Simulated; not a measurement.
Question: SnS in space group Pnma (No. 62; Sn on 4c, S on 4c) is relaxed with DFT-LDA with PAW potentials. What lattice parameters of the conventional cell result?

Answer: a = 10.987 Å, b = 3.953 Å, c = 4.187 Å.

Question: Give the free coordinates with the occupied sites.

Answer: In one choice of origin and axes:

```csv
atom,site,symmetry,x,y,z
Sn,4c,.m.,0.1179,0.2500,0.1098
S,4c,.m.,0.3539,0.2500,0.0263
```

Question: Is it a metal or does it have a gap at this level?

Answer: A gap of 0.51 eV, indirect.

Measured, for comparison: gap (eV) 1.08 [compiled measured gap; temperature not stated; as given in Manish Kothakonda, Aaron D. Kaplan, Eric B. Isaacs et al., ACS Materials Au (2022), arXiv:2208.02841] against 0.51. The calculation is for a static lattice.

Symmetry was held in the LDA relaxation. A crystal of weakly bound layers computed without a dispersion correction: the cell and the soft elastic constants depend strongly on that. Scalar-relativistic: spin–orbit coupling is off unless named, which matters more the heavier the elements.

Potentials: the later of the program's two PAW sets.
